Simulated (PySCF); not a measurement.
PySCF input (M06-2X/def2-TZVPD):

```python
from pyscf import gto, scf, dft

mol = gto.M(
    atom='''
    C    -0.01056978    0.49778310    0.42770843
    F     0.01210757   -0.48553006   -0.48251610
    H    -0.98026178    0.69384468    0.86184822
    H     0.93471233    0.68922727    0.91454611
    ''',
    basis='def2-tzvpd',
    charge=0,
    spin=1,
    verbose=4,
)

mf = dft.UKS(mol, xc='m062x').density_fit(auxbasis='def2-universal-jkfit')
mf.grids.level = 4
mf.conv_tol = 1e-9
mf.max_cycle = 100
mf.max_memory = 1500
mf.kernel()
if not mf.converged:
    mf = mf.newton()
    mf.kernel(mf.make_rdm1())
for _ in range(2):
    mo, _, stable, _ = mf.stability(return_status=True)
    if stable:
        break
    mf.kernel(mf.make_rdm1(mo, mf.mo_occ))
mf.analyze()
```

Output:

```
PySCF version 2.14.0

[INPUT] verbose = 4
[INPUT] num. atoms = 4
[INPUT] num. electrons = 17
[INPUT] charge = 0
[INPUT] spin (= nelec alpha-beta = 2S) = 1
[INPUT] symmetry False subgroup None
[INPUT] Mole.unit = angstrom
[INPUT] Symbol           X                Y                Z      unit          X                Y                Z       unit  Magmom
[INPUT]  1 C     -0.010569780000   0.497783100000   0.427708430000 AA   -0.019973989397   0.940673728437   0.808251793868 Bohr   0.0
[INPUT]  2 F      0.012107570000  -0.485530060000  -0.482516100000 AA    0.022879991334  -0.917518838644  -0.911823279693 Bohr   0.0
[INPUT]  3 H     -0.980261780000   0.693844680000   0.861848220000 AA   -1.852426294579   1.311176418186   1.628657096744 Bohr   0.0
[INPUT]  4 H      0.934712330000   0.689227270000   0.914546110000 AA    1.766350308954   1.302450777882   1.728241676186 Bohr   0.0

nuclear repulsion = 32.13424896248
number of shells = 37
number of NR pGTOs = 129
number of NR cGTOs = 95
basis = def2-tzvpd
ecp = {}

******** <class 'pyscf.df.df_jk.DFUKS'> ********
method = DFUKS
initial guess = minao
damping factor = 0
level_shift factor = 0
DIIS = <class 'pyscf.scf.diis.CDIIS'>
diis_start_cycle = 1
diis_space = 8
diis_damp = 0
SCF conv_tol = 1e-09
SCF conv_tol_grad = None
SCF max_cycles = 100
direct_scf = False
number electrons alpha = 9  beta = 8
XC library pyscf.dft.libxc version 7.1.2
    S. Lehtola, C. Steigemann, M. J. T. Oliveira, and M. A. L. Marques,  SoftwareX 7, 1–5 (2018)
XC functionals = m062x
    Y. Zhao and D. G. Truhlar,  Theor. Chem. Acc. 120, 215 (2008)
    Y. Zhao and D. G. Truhlar,  Theor. Chem. Acc. 120, 215 (2008)
radial grids:
    Treutler-Ahlrichs [JCP 102, 346 (1995); DOI:10.1063/1.469408] (M4) radial grids

becke partition: Becke, JCP 88, 2547 (1988); DOI:10.1063/1.454033
pruning grids: <function nwchem_prune>
grids dens level: 4
symmetrized grids: False
atomic radii adjust function: <function treutler_atomic_radii_adjust>
small_rho_cutoff = 0
Set gradient conv threshold to 3.16228e-05
tot grids = 88864
******** <class 'pyscf.df.df.DF'> ********
auxbasis = def2-universal-jkfit
init E= -139.113200818131
  alpha nocc = 9  HOMO = -0.142094242728739  LUMO = 0.0180781774793815
  beta  nocc = 8  HOMO = -0.415009470557095  LUMO = -0.142094242728742

WARN: HOMO -0.142094242728739 >= LUMO -0.142094242728742

[...]
  beta  nocc = 8  HOMO = -0.451974070950207  LUMO = -0.0253676785912482
  HOMO = -0.283401564059  LUMO = -0.0253676785912  gap/eV = 7.02146
Extra cycle  E= -139.07390514471  delta_E= -1.44e-11  |g|= 1.83e-06  |ddm|= 7.06e-06
converged SCF energy = -139.07390514471  <S^2> = 0.75480272  2S+1 = 2.004797
uhf_internal: lowest eigs of H = [0.41185351 0.44762357 0.47359027]
<class 'pyscf.df.df_jk.DFUKS'> wavefunction is stable in the internal stability analysis
**** SCF Summaries ****
Total Energy =                        -139.073905144710153
Nuclear Repulsion Energy =              32.134248962479973
One-electron Energy =                 -255.097864165426131
Two-electron Energy =                   83.889710058236005
Two-electron Coulomb Energy =          100.422266942586205
DFT Exchange-Correlation Energy =      -16.532556884350196
HOMO-LUMO gap [eV] =                     7.021459663716463
**** MO energy ****
                             alpha | beta                alpha | beta
MO #1   energy= -25.2633873932674  | -25.259686000369   occ= 1 | 1
MO #2   energy= -10.6246124152955  | -10.6161529512352  occ= 1 | 1
MO #3   energy= -1.37790220582132  | -1.36681021225897  occ= 1 | 1
MO #4   energy= -0.793080001985732 | -0.755605372177133 occ= 1 | 1
MO #5   energy= -0.610961528165613 | -0.601294086004041 occ= 1 | 1
MO #6   energy= -0.599799398957765 | -0.585667472588866 occ= 1 | 1
MO #7   energy= -0.578649887883942 | -0.537408134312315 occ= 1 | 1
MO #8   energy= -0.458208898506857 | -0.451974070950207 occ= 1 | 1
MO #9   energy= -0.283401564059478 | -0.0253676785912482 occ= 1 | 0
MO #10  energy= 0.0263427985286917 | 0.0207019964608683 occ= 0 | 0
MO #11  energy= 0.0665713757566732 | 0.0658047359684816 occ= 0 | 0
MO #12  energy= 0.0710437884228118 | 0.0682229077514563 occ= 0 | 0
MO #13  energy= 0.097645844827451  | 0.103474583063501  occ= 0 | 0
MO #14  energy= 0.116446644900619  | 0.112851913826331  occ= 0 | 0
MO #15  energy= 0.125208968324724  | 0.121242207783233  occ= 0 | 0
MO #16  energy= 0.143398218786918  | 0.125192239002561  occ= 0 | 0
MO #17  energy= 0.202853267338967  | 0.173695167246903  occ= 0 | 0
MO #18  energy= 0.208529754494189  | 0.198366863877483  occ= 0 | 0
MO #19  energy= 0.255196023070305  | 0.24875147905593   occ= 0 | 0
MO #20  energy= 0.269535640707981  | 0.262885324310533  occ= 0 | 0
MO #21  energy= 0.271955769142207  | 0.279373235981025  occ= 0 | 0
MO #22  energy= 0.297823962925602  | 0.28601333625076   occ= 0 | 0
MO #23  energy= 0.313772483942043  | 0.297015420763944  occ= 0 | 0
MO #24  energy= 0.327713451740844  | 0.298250824774686  occ= 0 | 0
MO #25  energy= 0.331776412792821  | 0.32724749717598   occ= 0 | 0
MO #26  energy= 0.335021550590039  | 0.335212518488346  occ= 0 | 0
MO #27  energy= 0.392935165680905  | 0.369765795073275  occ= 0 | 0
MO #28  energy= 0.405999777254442  | 0.381894819769484  occ= 0 | 0
MO #29  energy= 0.426096219704282  | 0.399580447976812  occ= 0 | 0
MO #30  energy= 0.456733289177857  | 0.426219769336802  occ= 0 | 0
MO #31  energy= 0.464909600814588  | 0.441866212333734  occ= 0 | 0
MO #32  energy= 0.472408014695101  | 0.466974040172572  occ= 0 | 0
MO #33  energy= 0.637098845833666  | 0.637853650322371  occ= 0 | 0
MO #34  energy= 0.641816069651297  | 0.643104702508376  occ= 0 | 0
MO #35  energy= 0.67912956860524   | 0.668128862010189  occ= 0 | 0
MO #36  energy= 0.689351852159962  | 0.678857072854402  occ= 0 | 0
MO #37  energy= 0.719668419333239  | 0.715909399184724  occ= 0 | 0
MO #38  energy= 0.752200588962365  | 0.749707933764896  occ= 0 | 0
MO #39  energy= 0.771970820003429  | 0.779660981994489  occ= 0 | 0
MO #40  energy= 0.855834859028228  | 0.868672720532625  occ= 0 | 0
MO #41  energy= 0.888807031041129  | 0.894426502915559  occ= 0 | 0
MO #42  energy= 1.01492736113832   | 1.0145107761008    occ= 0 | 0
MO #43  energy= 1.02571295260191   | 1.02688692382012   occ= 0 | 0
MO #44  energy= 1.02595200060454   | 1.02700143103446   occ= 0 | 0
MO #45  energy= 1.0971592764247    | 1.09279321646147   occ= 0 | 0
MO #46  energy= 1.13816488060237   | 1.12934666739428   occ= 0 | 0
MO #47  energy= 1.14114646160408   | 1.14004779064204   occ= 0 | 0
MO #48  energy= 1.28161644961887   | 1.28187501624128   occ= 0 | 0
MO #49  energy= 1.57063784563509   | 1.6218707900759    occ= 0 | 0
MO #50  energy= 1.66003401168937   | 1.67762622613473   occ= 0 | 0
MO #51  energy= 1.79146681456793   | 1.81033769035639   occ= 0 | 0
MO #52  energy= 1.81733134916676   | 1.83426061672279   occ= 0 | 0
MO #53  energy= 1.86664827385524   | 1.89377422001834   occ= 0 | 0
MO #54  energy= 1.97290087845436   | 1.98900455458999   occ= 0 | 0
MO #55  energy= 2.07709948327634   | 2.0945609660232    occ= 0 | 0
MO #56  energy= 2.19235696871489   | 2.20685549462086   occ= 0 | 0
MO #57  energy= 2.25534989464601   | 2.26724693546152   occ= 0 | 0
MO #58  energy= 2.27841608551982   | 2.2927945925204    occ= 0 | 0
MO #59  energy= 2.33693048314356   | 2.36155634132005   occ= 0 | 0
MO #60  energy= 2.44485872409742   | 2.45817857555204   occ= 0 | 0
MO #61  energy= 2.53138812046224   | 2.54431156752783   occ= 0 | 0
MO #62  energy= 2.59393547806497   | 2.61309945587213   occ= 0 | 0
MO #63  energy= 2.60021860991125   | 2.61553274613765   occ= 0 | 0
MO #64  energy= 2.73670283848027   | 2.7544829214445    occ= 0 | 0
MO #65  energy= 2.74018673919373   | 2.77912359689284   occ= 0 | 0
MO #66  energy= 3.04130068074572   | 3.11740470913282   occ= 0 | 0
MO #67  energy= 3.10725588277157   | 3.14596503983613   occ= 0 | 0
MO #68  energy= 3.13636571567138   | 3.20289725156968   occ= 0 | 0
MO #69  energy= 3.18087439353475   | 3.2263496902984    occ= 0 | 0
MO #70  energy= 3.18631475656904   | 3.22705247266614   occ= 0 | 0
MO #71  energy= 3.27097776129044   | 3.31234420771061   occ= 0 | 0
MO #72  energy= 3.29984631807447   | 3.34436996019856   occ= 0 | 0
MO #73  energy= 3.3834359647093    | 3.42521442073139   occ= 0 | 0
MO #74  energy= 3.45015199415068   | 3.47904917779833   occ= 0 | 0
MO #75  energy= 3.63123836650579   | 3.67184265877743   occ= 0 | 0
MO #76  energy= 3.78827692923766   | 3.80948472195242   occ= 0 | 0
MO #77  energy= 3.93137013696947   | 3.97196230231324   occ= 0 | 0
MO #78  energy= 4.05084585421446   | 4.05459513148555   occ= 0 | 0
MO #79  energy= 4.18650212812764   | 4.27055700253354   occ= 0 | 0
MO #80  energy= 4.48559002355966   | 4.60314124524781   occ= 0 | 0
MO #81  energy= 5.27133911931528   | 5.29407932046436   occ= 0 | 0
MO #82  energy= 6.91190889054643   | 6.91425921399963   occ= 0 | 0
MO #83  energy= 6.91196771454667   | 6.91440129487871   occ= 0 | 0
MO #84  energy= 7.00325074789535   | 7.00429483455367   occ= 0 | 0
MO #85  energy= 7.02783618477894   | 7.02936186790002   occ= 0 | 0
MO #86  energy= 7.30620086311863   | 7.30516692063464   occ= 0 | 0
MO #87  energy= 7.35054075809765   | 7.35266589932031   occ= 0 | 0
MO #88  energy= 7.40456039187013   | 7.40922998036915   occ= 0 | 0
MO #89  energy= 8.50977648661893   | 8.51749122429766   occ= 0 | 0
MO #90  energy= 8.52039021054203   | 8.5278912745081    occ= 0 | 0
MO #91  energy= 8.76150273019967   | 8.76697693348425   occ= 0 | 0
MO #92  energy= 8.78991882642048   | 8.78821364482157   occ= 0 | 0
MO #93  energy= 9.24540154938472   | 9.24758716322363   occ= 0 | 0
MO #94  energy= 22.3793842630986   | 22.3931698136701   occ= 0 | 0
MO #95  energy= 57.389656854212    | 57.3901836104918   occ= 0 | 0

To work with the spin densities directly, `use mulliken_meta_spin()` only printing them here.

 ** Mulliken spin pop alpha/beta on meta-lowdin orthogonal AOs **
 ** Mulliken Spin Density (per AO)  **
spin_pop of  0 C 1s        0.00000
spin_pop of  0 C 2s        0.06599
spin_pop of  0 C 3s        0.00035
spin_pop of  0 C 4s        0.00005
[...]
```

It need not be the lowest isomer of its formula.
